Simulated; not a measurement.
# CH2B (doublet): PBE, BLYP, r2SCAN, B97M-V, PBE0, B3LYP, wB97M-V, B2PLYP over vertical spin and charge gaps, def2-QZVPP

Aim: run CH2B (doublet) with these functionals over vertical spin and charge gaps, and hold them against the top wave-function level at the same points.

The runs use an electronic-structure code, Gaussian basis; def2-QZVPP, all electrons in the functionals, frozen cores in the correlation of double hybrids and RPA.

Plan: PBE, BLYP, r2SCAN, B97M-V, PBE0, B3LYP, wB97M-V, B2PLYP, at charge 0, doublet; charge 0, quartet; charge 1, singlet; charge 1, triplet.

2 further runs of the same task are left out: 2 set aside as unsound or not needed.

### 1 What is computed

The geometry is a PBE0/def2-TZVP stationary point (not a proven minimum).

4 atoms, charge 0, spin multiplicity 2.

Atoms are counted from 1 here; the program's logs count them from 0.

Bond lengths: B1–C2 1.382 Å, C2–H3 1.086 Å, C2–H4 1.086 Å. Angles: B1–C2–H3 121.6°, B1–C2–H4 121.6°, H3–C2–H4 116.9°.

Geometry (Å):

```xyz
4
CH2B
B     0.0000    0.0000    0.8265
C     0.0000    0.0000   -0.5553
H     0.0000   -0.9252   -1.1237
H     0.0000    0.9252   -1.1237
```

No dispersion term is added; B97M-V, wB97M-V hold VV10 nonlocal correlation. B3LYP takes the VWN-RPA correlation.

The geometry shown and the zero of energy belong to the point charge 0, doublet. The yardstick, UCCSD(T), and other wave-function levels (R restricted, U unrestricted, valence and pair active spaces) come from earlier runs.

### 2 PBE, charge 0, doublet

File in.yaml:

```yaml
crystal:
  periodic: [false, false, false]
  atoms:
    - {symbol: B, position_ang: [0.000000, 0.000000, 0.826501]}
    - {symbol: C, position_ang: [0.000000, 0.000000, -0.555344]}
    - {symbol: H, position_ang: [0.000000, -0.925158, -1.123694]}
    - {symbol: H, position_ang: [0.000000, 0.925158, -1.123694]}
basis:
  gaussian: {orbitals: "def2-QZVPP.json"}
magnetization: {spin_polarized: true, initial_magnetization: 1}
hamiltonian: {xc: {name: PBE}}
output: {orbitals: {seedname: orbitals}}
```

On the command line:

```console
dft run in.yaml --threads 1 --pin off --events-out ev --progress --plain --max-ram 2393MiB
```

What it wrote, cut to the lines that bear on the results:

```text
Functional definition: PBE
  name "PBE"
  cite "Perdew, Burke & Ernzerhof, Phys. Rev. Lett. 77, 3865 (1996) doi:10.1103/PhysRevLett.77.3865"
  parent pbe
[...]
492 factors; their error is unknown
[...]
mean field -1739.55815650 eV, -63.9275831367 hartree, gradient 3.9e-5 eV, S^2 0.761560; 5 other end points of the search recorded, 0 dependent functions left out
reference -1739.55819507 eV, -63.9275845540 hartree; 7, 6 occupied and 167, 168 virtual orbitals, 492 factors
Total energy: -1739.55819507 eV, -63.9275845540 hartree
```

Wall time 7 s (1 thread of Arm Neoverse V2, shared host); peak memory 0.26 GiB.

From the report: ⟨S²⟩ of the determinant 0.762 (pure doublet: 0.75).

### 3 PBE, charge 0, quartet

Edit in.yaml of step 2 so:

```diff
@@ -9,3 +9,3 @@
   gaussian: {orbitals: "def2-QZVPP.json"}
-magnetization: {spin_polarized: true, initial_magnetization: 1}
+magnetization: {spin_polarized: true, initial_magnetization: 3}
 hamiltonian: {xc: {name: PBE}}
```

The command is unchanged.

What it wrote, cut to the lines that bear on the results:

```text
Functional definition: PBE
  name "PBE"
  cite "Perdew, Burke & Ernzerhof, Phys. Rev. Lett. 77, 3865 (1996) doi:10.1103/PhysRevLett.77.3865"
  parent pbe
[...]
492 factors; their error is unknown
[...]
mean field -1737.12921645 eV, -63.8383212360 hartree, gradient 1.2e-5 eV, S^2 3.751888; 0 other end points of the search recorded, 0 dependent functions left out
reference -1737.12926022 eV, -63.8383228446 hartree; 8, 5 occupied and 166, 169 virtual orbitals, 492 factors
Total energy: -1737.12926022 eV, -63.8383228446 hartree
```

Run time: 2.3 s. Hardware: 1 thread of Arm Neoverse V2, shared host.

From the report: ⟨S²⟩ of the determinant 3.752 (pure quartet: 3.75).

From charge 0, doublet: +2.429 eV.

### 4 PBE, charge 1, singlet

Edit in.yaml of step 3 so:

```diff
@@ -9,3 +9,4 @@
   gaussian: {orbitals: "def2-QZVPP.json"}
-magnetization: {spin_polarized: true, initial_magnetization: 3}
+total_charge: 1
+magnetization: {spin_polarized: true, initial_magnetization: 0}
 hamiltonian: {xc: {name: PBE}}
```

Launched as before.

What it wrote, cut to the lines that bear on the results:

```text
Functional definition: PBE
  name "PBE"
  cite "Perdew, Burke & Ernzerhof, Phys. Rev. Lett. 77, 3865 (1996) doi:10.1103/PhysRevLett.77.3865"
  parent pbe
[...]
492 factors; their error is unknown
[...]
mean field -1729.77918201 eV, -63.5682124526 hartree, gradient 7.4e-6 eV, S^2 1.003232; 7 other end points of the search recorded, 0 dependent functions left out
reference -1729.77921815 eV, -63.5682137806 hartree; 6, 6 occupied and 168, 168 virtual orbitals, 492 factors
Total energy: -1729.77921815 eV, -63.5682137806 hartree
```

Wall time 11 s (1 thread of Arm Neoverse V2, shared host).

From the report: ⟨S²⟩ of the determinant 1.003 (pure singlet: 0.00). The determinant is far from a pure spin state, so its energy mixes those of several spin states (harmless only where they are near-degenerate, as at dissociation).

From charge 0, doublet: +9.779 eV.

### 5 PBE, charge 1, triplet

Edit in.yaml of step 4 so:

```diff
@@ -10,3 +10,3 @@
 total_charge: 1
-magnetization: {spin_polarized: true, initial_magnetization: 0}
+magnetization: {spin_polarized: true, initial_magnetization: 2}
 hamiltonian: {xc: {name: PBE}}
```

The command is unchanged.

What it wrote, cut to the lines that bear on the results:

```text
Functional definition: PBE
  name "PBE"
  cite "Perdew, Burke & Ernzerhof, Phys. Rev. Lett. 77, 3865 (1996) doi:10.1103/PhysRevLett.77.3865"
  parent pbe
[...]
492 factors; their error is unknown
[...]
mean field -1730.04319272 eV, -63.5779146670 hartree, gradient 1.1e-5 eV, S^2 2.003196; 0 other end points of the search recorded, 0 dependent functions left out
reference -1730.04323063 eV, -63.5779160602 hartree; 7, 5 occupied and 167, 169 virtual orbitals, 492 factors
Total energy: -1730.04323063 eV, -63.5779160602 hartree
```

It took 2.4 s on 1 thread of Arm Neoverse V2, shared host.

From the report: ⟨S²⟩ of the determinant 2.003 (pure triplet: 2.00).

From charge 0, doublet: +9.515 eV.

### 6 BLYP, charge 0, doublet

Edit in.yaml of step 5 so:

```diff
@@ -9,5 +9,3 @@
   gaussian: {orbitals: "def2-QZVPP.json"}
-total_charge: 1
-magnetization: {spin_polarized: true, initial_magnetization: 2}
-hamiltonian: {xc: {name: PBE}}
-output: {orbitals: {seedname: orbitals}}
+magnetization: {spin_polarized: true, initial_magnetization: 1}
+hamiltonian: {xc: {name: BLYP}}
```

Launched as before.

What it wrote, cut to the lines that bear on the results:

```text
Functional definition: BLYP
  name "BLYP"
  cite "Becke, Phys. Rev. A 38, 3098 (1988) doi:10.1103/PhysRevA.38.3098"
  cite "Lee, Yang & Parr, Phys. Rev. B 37, 785 (1988) doi:10.1103/PhysRevB.37.785"
[...]
492 factors; their error is unknown
[...]
mean field -1741.53237779 eV, -64.0001344306 hartree, gradient 4.5e-5 eV, S^2 0.756808; 4 other end points of the search recorded, 0 dependent functions left out
reference -1741.53265285 eV, -64.0001445390 hartree; 7, 6 occupied and 167, 168 virtual orbitals, 492 factors
Total energy: -1741.53265285 eV, -64.0001445390 hartree
```

It took 6 s on 1 thread of Arm Neoverse V2, shared host.

From the report: ⟨S²⟩ of the determinant 0.757 (pure doublet: 0.75).

### 7 BLYP, charge 0, quartet

Edit in.yaml of step 6 so:

```diff
@@ -9,3 +9,3 @@
   gaussian: {orbitals: "def2-QZVPP.json"}
-magnetization: {spin_polarized: true, initial_magnetization: 1}
+magnetization: {spin_polarized: true, initial_magnetization: 3}
 hamiltonian: {xc: {name: BLYP}}
```

Same command.

What it wrote, cut to the lines that bear on the results:

```text
Functional definition: BLYP
  name "BLYP"
  cite "Becke, Phys. Rev. A 38, 3098 (1988) doi:10.1103/PhysRevA.38.3098"
  cite "Lee, Yang & Parr, Phys. Rev. B 37, 785 (1988) doi:10.1103/PhysRevB.37.785"
[...]
492 factors; their error is unknown
[...]
mean field -1738.95167734 eV, -63.9052954386 hartree, gradient 1.3e-5 eV, S^2 3.751634; 0 other end points of the search recorded, 0 dependent functions left out
reference -1738.95195664 eV, -63.9053057025 hartree; 8, 5 occupied and 166, 169 virtual orbitals, 492 factors
Total energy: -1738.95195664 eV, -63.9053057025 hartree
```

Run time: 2.2 s. Hardware: 1 thread of Arm Neoverse V2, shared host.

From the report: ⟨S²⟩ of the determinant 3.752 (pure quartet: 3.75).

From charge 0, doublet: +2.581 eV.

### 8 BLYP, charge 1, singlet

Edit in.yaml of step 7 so:

```diff
@@ -9,3 +9,4 @@
   gaussian: {orbitals: "def2-QZVPP.json"}
-magnetization: {spin_polarized: true, initial_magnetization: 3}
+total_charge: 1
+magnetization: {spin_polarized: true, initial_magnetization: 0}
 hamiltonian: {xc: {name: BLYP}}
```

Same command.

What it wrote, cut to the lines that bear on the results:

```text
Functional definition: BLYP
  name "BLYP"
  cite "Becke, Phys. Rev. A 38, 3098 (1988) doi:10.1103/PhysRevA.38.3098"
  cite "Lee, Yang & Parr, Phys. Rev. B 37, 785 (1988) doi:10.1103/PhysRevB.37.785"
[...]
492 factors; their error is unknown
[...]
mean field -1731.89426911 eV, -63.6459404698 hartree, gradient 7.0e-6 eV, S^2 1.002524; 6 other end points of the search recorded, 0 dependent functions left out
reference -1731.89452623 eV, -63.6459499187 hartree; 6, 6 occupied and 168, 168 virtual orbitals, 492 factors
Total energy: -1731.89452623 eV, -63.6459499187 hartree
```

It took 15 s on 1 thread of Arm Neoverse V2, shared host; peak memory 0.26 GiB.

From the report: ⟨S²⟩ of the determinant 1.003 (pure singlet: 0.00). The determinant is far from a pure spin state, so its energy mixes those of several spin states (harmless only where they are near-degenerate, as at dissociation).

From charge 0, doublet: +9.638 eV.

### 9 BLYP, charge 1, triplet

Edit in.yaml of step 8 so:

```diff
@@ -10,3 +10,3 @@
 total_charge: 1
-magnetization: {spin_polarized: true, initial_magnetization: 0}
+magnetization: {spin_polarized: true, initial_magnetization: 2}
 hamiltonian: {xc: {name: BLYP}}
```

The command is unchanged.

What it wrote, cut to the lines that bear on the results:

```text
Functional definition: BLYP
  name "BLYP"
  cite "Becke, Phys. Rev. A 38, 3098 (1988) doi:10.1103/PhysRevA.38.3098"
  cite "Lee, Yang & Parr, Phys. Rev. B 37, 785 (1988) doi:10.1103/PhysRevB.37.785"
[...]
492 factors; their error is unknown
[...]
mean field -1732.10707720 eV, -63.6537610226 hartree, gradient 4.9e-5 eV, S^2 2.002381; 0 other end points of the search recorded, 0 dependent functions left out
reference -1732.10733545 eV, -63.6537705132 hartree; 7, 5 occupied and 167, 169 virtual orbitals, 492 factors
Total energy: -1732.10733545 eV, -63.6537705132 hartree
```

Run time: 2.4 s. Hardware: 1 thread of Arm Neoverse V2, shared host.

From the report: ⟨S²⟩ of the determinant 2.002 (pure triplet: 2.00).

From charge 0, doublet: +9.425 eV.

### 10 r2SCAN, charge 0, doublet

Edit in.yaml of step 9 so:

```diff
@@ -9,4 +9,3 @@
   gaussian: {orbitals: "def2-QZVPP.json"}
-total_charge: 1
-magnetization: {spin_polarized: true, initial_magnetization: 2}
-hamiltonian: {xc: {name: BLYP}}
+magnetization: {spin_polarized: true, initial_magnetization: 1}
+hamiltonian: {xc: {name: r2SCAN}}
```

The command is unchanged.

What it wrote, cut to the lines that bear on the results:

```text
Functional definition: r2SCAN
  name "r2SCAN"
  cite "Furness, Kaplan, Ning, Perdew & Sun, J. Phys. Chem. Lett. 11, 8208 (2020) doi:10.1021/acs.jpclett.0c02405"
  cite "Furness, Kaplan, Ning, Perdew & Sun, J. Phys. Chem. Lett. 11, 9248 (2020) doi:10.1021/acs.jpclett.0c03077"
  parent r2scan
[...]
492 factors; their error is unknown
[...]
mean field -1741.12308027 eV, -63.9850930244 hartree, gradient 4.5e-5 eV, S^2 0.776025; 1 other end points of the search recorded, 0 dependent functions left out
reference -1741.12309565 eV, -63.9850935896 hartree; 7, 6 occupied and 167, 168 virtual orbitals, 492 factors
Total energy: -1741.12309565 eV, -63.9850935896 hartree
```

Wall time 6.5 s (1 thread of Arm Neoverse V2, shared host).

From the report: ⟨S²⟩ of the determinant 0.776 (pure doublet: 0.75).

### 11 r2SCAN, charge 0, quartet

Edit in.yaml of step 10 so:

```diff
@@ -9,3 +9,3 @@
   gaussian: {orbitals: "def2-QZVPP.json"}
-magnetization: {spin_polarized: true, initial_magnetization: 1}
+magnetization: {spin_polarized: true, initial_magnetization: 3}
 hamiltonian: {xc: {name: r2SCAN}}
```

The command is unchanged.

What it wrote, cut to the lines that bear on the results:

```text
Functional definition: r2SCAN
  name "r2SCAN"
  cite "Furness, Kaplan, Ning, Perdew & Sun, J. Phys. Chem. Lett. 11, 8208 (2020) doi:10.1021/acs.jpclett.0c02405"
  cite "Furness, Kaplan, Ning, Perdew & Sun, J. Phys. Chem. Lett. 11, 9248 (2020) doi:10.1021/acs.jpclett.0c03077"
  parent r2scan
[...]
492 factors; their error is unknown
[...]
mean field -1738.94108095 eV, -63.9049060284 hartree, gradient 5.6e-5 eV, S^2 3.753906; 0 other end points of the search recorded, 0 dependent functions left out
reference -1738.94109842 eV, -63.9049066702 hartree; 8, 5 occupied and 166, 169 virtual orbitals, 492 factors
Total energy: -1738.94109842 eV, -63.9049066702 hartree
```

Wall time 4.2 s (1 thread of Arm Neoverse V2, shared host).

From the report: ⟨S²⟩ of the determinant 3.754 (pure quartet: 3.75).

From charge 0, doublet: +2.182 eV.

### 12 r2SCAN, charge 1, singlet

Edit in.yaml of step 11 so:

```diff
@@ -9,3 +9,4 @@
   gaussian: {orbitals: "def2-QZVPP.json"}
-magnetization: {spin_polarized: true, initial_magnetization: 3}
+total_charge: 1
+magnetization: {spin_polarized: true, initial_magnetization: 0}
 hamiltonian: {xc: {name: r2SCAN}}
```

Same command.

What it wrote, cut to the lines that bear on the results:

```text
Functional definition: r2SCAN
  name "r2SCAN"
  cite "Furness, Kaplan, Ning, Perdew & Sun, J. Phys. Chem. Lett. 11, 8208 (2020) doi:10.1021/acs.jpclett.0c02405"
  cite "Furness, Kaplan, Ning, Perdew & Sun, J. Phys. Chem. Lett. 11, 9248 (2020) doi:10.1021/acs.jpclett.0c03077"
  parent r2scan
[...]
492 factors; their error is unknown
[...]
mean field -1731.52490453 eV, -63.6323665718 hartree, gradient 1.4e-5 eV, S^2 1.006364; 5 other end points of the search recorded, 0 dependent functions left out
reference -1731.52491685 eV, -63.6323670244 hartree; 6, 6 occupied and 168, 168 virtual orbitals, 492 factors
Total energy: -1731.52491685 eV, -63.6323670244 hartree
```

Wall time 32 s (1 thread of Arm Neoverse V2, shared host); peak memory 0.3 GiB.

From the report: ⟨S²⟩ of the determinant 1.006 (pure singlet: 0.00). The determinant is far from a pure spin state, so its energy mixes those of several spin states (harmless only where they are near-degenerate, as at dissociation).

From charge 0, doublet: +9.598 eV.

### 13 r2SCAN, charge 1, triplet

Edit in.yaml of step 12 so:

```diff
@@ -10,3 +10,3 @@
 total_charge: 1
-magnetization: {spin_polarized: true, initial_magnetization: 0}
+magnetization: {spin_polarized: true, initial_magnetization: 2}
 hamiltonian: {xc: {name: r2SCAN}}
```

Launched as before.

What it wrote, cut to the lines that bear on the results:

```text
Functional definition: r2SCAN
  name "r2SCAN"
  cite "Furness, Kaplan, Ning, Perdew & Sun, J. Phys. Chem. Lett. 11, 8208 (2020) doi:10.1021/acs.jpclett.0c02405"
  cite "Furness, Kaplan, Ning, Perdew & Sun, J. Phys. Chem. Lett. 11, 9248 (2020) doi:10.1021/acs.jpclett.0c03077"
  parent r2scan
[...]
492 factors; their error is unknown
[...]
mean field -1731.81162909 eV, -63.6429035049 hartree, gradient 3.9e-5 eV, S^2 2.005104; 0 other end points of the search recorded, 0 dependent functions left out
reference -1731.81164147 eV, -63.6429039600 hartree; 7, 5 occupied and 167, 169 virtual orbitals, 492 factors
Total energy: -1731.81164147 eV, -63.6429039600 hartree
```

Wall time 3.4 s (1 thread of Arm Neoverse V2, shared host).

From the report: ⟨S²⟩ of the determinant 2.005 (pure triplet: 2.00).

From charge 0, doublet: +9.311 eV.

(Part 1 of 3 ends here.)
